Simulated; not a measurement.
**SiN+ (triplet): inputs that go wrong at distance Si1–N2 = 3.979 Å**

2 inputs are run for SiN+ (triplet) as typed; the log has to tell whether the result can be used and what must change.

Computed with an electronic-structure code, Gaussian basis. Level: the settings change from run to run.

19 further runs of the same task are left out: 4 for a known fault of the program, 13 that didn't finish, 2 set aside as unsound or not needed. Runs told in other sessions of the task aren't counted.

## 1. The geometry

The geometry derives from a PBE0/def2-TZVP stationary point (not a proven minimum). One bond is set to the value named and the two fragments are kept rigid.

2 atoms, charge 1, spin multiplicity 3.

Atoms are counted from 1 here; the program's logs count them from 0.

No contacts short enough for the rule that draws bonds.

## 2. Try 1

File in.yaml:

```yaml
crystal:
  periodic: [false, false, false]
  atoms:
    - {symbol: Si, position_ang: [0.000000, 0.000000, 0.000000]}
    - {symbol: N, position_ang: [0.000000, 0.000000, 3.979000]}
basis:
  gaussian: {orbitals: 6-31G}
total_charge: 1
magnetization: {spin_polarized: false, initial_magnetization: 2}
correlation: {active_space: {ras: {orbitals: [3, 2, 11], electrons: 9, max_holes: 2, max_particles: 2}, fixed_orbitals: true}}
output: {forces: true}
```

On the command line:

```sh
$ dft run in.yaml --threads 1 --pin off --events-out ev --progress --plain --max-ram 2393MiB
```

Log:

```text
Functional definition: HF
  name "HF"
  cite "Fock, Z. Phys. 61, 126 (1930) doi:10.1007/BF01340294"
  parent pbe
  exchange = exact_x
  correlation = 0
272 factors; integrals over basis functions are off by at most 2.8e-4 eV
mean field evaluation 1: about -9316.6236 eV, gradient 3.6e1 eV
mean field evaluation 2: about -9316.6781 eV, gradient 3.5e1 eV
mean field evaluation 4: about -9318.0884 eV, gradient 2.8e1 eV
mean field evaluation 8: about -9318.0885 eV, gradient 2.8e1 eV
mean field evaluation 16: about -9326.6256 eV, gradient 9.9e-7 eV
mean field evaluation 32: about -9327.9546 eV, gradient 3.1e-5 eV
mean field evaluation 64: about -9326.2943 eV, gradient 2.1e1 eV
mean field evaluation 96: about -9327.6992 eV, gradient 9.1e-1 eV
mean field evaluation 128: about -9327.8018 eV, gradient 2.1e-1 eV
mean field evaluation 160: about -9327.9327 eV, gradient 4.7e-1 eV
mean field evaluation 192: about -9327.7821 eV, gradient 1.7e-1 eV
mean field evaluation 224: about -9327.7139 eV, gradient 6.6e-2 eV
mean field evaluation 256: about -9324.8923 eV, gradient 5.3e-1 eV
mean field evaluation 288: about -9327.3384 eV, gradient 6.2e0 eV
mean field evaluation 320: about -9327.9399 eV, gradient 4.7e-1 eV
mean field evaluation 352: about -9327.6648 eV, gradient 4.1e-1 eV
mean field evaluation 384: about -9327.7990 eV, gradient 1.0e-2 eV
mean field evaluation 416: about -9327.9546 eV, gradient 3.1e-2 eV
mean field evaluation 448: about -9327.0111 eV, gradient 1.1e1 eV
mean field evaluation 480: about -9327.7556 eV, gradient 7.5e-1 eV
mean field evaluation 512: about -9327.7875 eV, gradient 1.1e-2 eV
mean field evaluation 544: about -9249.5134 eV, gradient 6.5e1 eV
mean field evaluation 576: about -9327.6699 eV, gradient 1.0e-1 eV
mean field -9327.95462659 eV, -342.7960098126 hartree, gradient 8.8e-7 eV, S^2 2.000000; 35 other end points of the search recorded, 0 dependent functions left out
reference -9327.95462659 eV, -342.7960098126 hartree; 11, 9 occupied and 11, 13 virtual orbitals, 272 factors
Error: 9 electrons in 16 orbitals form no window around the highest filled level of the reference
```

It took 0.99 s on 1 thread of Arm Neoverse V1, shared host.

Diagnosis: The run stopped with an error. The electron count of the restricted space is wrong. Fix: count the correlated electrons again.

## 3. Try 2

File in.yaml:

```yaml
crystal:
  periodic: [false, false, false]
  atoms:
    - {symbol: Si, position_ang: [0.000000, 0.000000, 0.000000]}
    - {symbol: N, position_ang: [0.000000, 0.000000, 3.979000]}
basis:
  gaussian: {orbitals: def2-SVP, point_charges: [{charge: 1.00, position_ang: [4.696, 0.022, 0.988]}]}
total_charge: 1
magnetization: {spin_polarized: false, initial_magnetization: 2}
correlation: {method: fic_mrcisd_q, electrons: outside_noble_gas, active_space: {window: {electrons: 4, orbitals: 4}, states: [{multiplicity: 3, irrep: Sigma, weights: [1]}]}}
accuracy: high
```

Launched as before.

Log:

```text
Functional definition: HF
  name "HF"
  cite "Fock, Z. Phys. 61, 126 (1930) doi:10.1007/BF01340294"
  parent pbe
  exchange = exact_x
  correlation = 0
the irreps are read with x along [0.000, -0.000, 1.000], y along [1.000, 0.005, -0.000] and z along [-0.005, 1.000, 0.000] of the geometry given
492 factors; integrals over basis functions are off by at most 4.0e-9 eV
mean field evaluation 1: about -9309.6647 eV, gradient 3.5e1 eV
mean field evaluation 2: about -9309.7013 eV, gradient 3.5e1 eV
mean field evaluation 4: about -9321.3864 eV, gradient 4.7e0 eV
mean field evaluation 8: about -9321.5896 eV, gradient 1.6e0 eV
mean field evaluation 16: about -9321.6223 eV, gradient 9.3e-4 eV
mean field evaluation 32: about -9320.2647 eV, gradient 4.3e-3 eV
mean field evaluation 64: about -9321.2582 eV, gradient 8.5e-6 eV
mean field evaluation 96: about -9321.3217 eV, gradient 1.4e-2 eV
mean field evaluation 128: about -9321.6045 eV, gradient 6.8e-3 eV
mean field evaluation 160: about -9321.2737 eV, gradient 1.6e-1 eV
mean field evaluation 192: about -9321.6048 eV, gradient 4.7e-2 eV
mean field evaluation 224: about -9320.3813 eV, gradient 1.1e1 eV
mean field evaluation 256: about -9321.5778 eV, gradient 6.2e-1 eV
mean field evaluation 288: about -9321.2168 eV, gradient 8.8e-1 eV
mean field evaluation 320: about -9321.4730 eV, gradient 1.1e-2 eV
mean field evaluation 352: about -9321.5959 eV, gradient 2.6e0 eV
mean field evaluation 384: about -9321.6019 eV, gradient 3.0e-1 eV
mean field evaluation 416: about -9320.7738 eV, gradient 1.1e1 eV
mean field evaluation 448: about -9321.3946 eV, gradient 7.2e-1 eV
mean field evaluation 480: about -9321.4845 eV, gradient 2.3e-1 eV
mean field evaluation 512: about -9321.6202 eV, gradient 1.8e-1 eV
mean field evaluation 544: about -9321.2204 eV, gradient 4.3e-1 eV
mean field -9321.62230349 eV, -342.5633012305 hartree, gradient 2.8e-8 eV, S^2 2.000000; 25 other end points of the search recorded, 0 dependent functions left out
reference -9321.62230349 eV, -342.5633012305 hartree; 11, 9 occupied and 21, 23 virtual orbitals, 492 factors
Error: the irrep Sigma is not accepted for these orbitals, which take A', A'', or 1 to 2
```

Wall time 2 s (1 thread of Arm Neoverse V1, shared host).

Diagnosis: The run stopped with an error. The symmetry label isn't among those of the (sub)group in which the program labels its orbitals. Fix: name an irrep that the log lists.

## 4. Summary

| try | level | ended | cause | time |
| --- | --- | --- | --- | --- |
| 1 | CISD/6-31G | stopped by an error | the electron count of the restricted space is wrong | 0.99 s |
| 2 | MRCISD+Q(4,4)/def2-SVP | stopped by an error | the symmetry label isn't among those of the (sub)group in which the program labels its orbitals | 2 s |

2 stopped by an error.
